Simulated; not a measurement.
With the unnamed program at the PBEsol level (PAW), Ga₂O₃ in the monoclinic phase (C2/m; Pearson symbol mS20) relaxes to a = 12.279 Å, b = 3.047 Å, c = 5.810 Å, β = 103.7°. Ga on 4i has 6 nearest neighbours from 1.94 Å (octahedral); Ga on 4i has 4 nearest neighbours from 1.84 Å (tetrahedral); O on 4i has 3 nearest neighbours from 1.84 Å (trigonal planar). Its formation energy from the elements is -1.89 eV/atom, with no fitted shifts.

It is gapped at this level: 2.22 eV (smallest direct gap 2.25 eV). HSE06 on the same cell gives 4.13 eV. Gap from PBEsol with spin–orbit coupling: 2.22 eV. Electrons at the band edge weigh 0.22, 0.23, 0.24 mₑ (principal values). The hole mass is 3.1, 3.4, 4.4 mₑ (principal values).

The bulk modulus is 162 GPa. The elastic constants imply a Debye temperature near 534 K. Born charges are Ga +2.90 to +3.27, O -2.17 to -1.98 e.

Measured, for comparison: gap (eV) 4.85 [ARPES, indirect, as cited; room temperature; as given in Kelsey A. Mengle, Guangsha Shi, Dylan Bayerl et al., Applied Physics Letters (2016), arXiv:1902.02681] against 2.22 (2.22 with spin–orbit coupling); HSE06 4.13. The calculation is for a static lattice.

Symmetry was held in the PBEsol relaxation. The references are the lowest solids computed at this level, not always the standard phases (solids in place of the gases). Scalar-relativistic: spin–orbit coupling is off unless named, which matters more the heavier the elements.

Potentials: the earlier of the program's two PAW sets. The files were generated under PBE; for other functionals the program regenerates the frozen cores, and for LDA and PBEsol the local potential too.
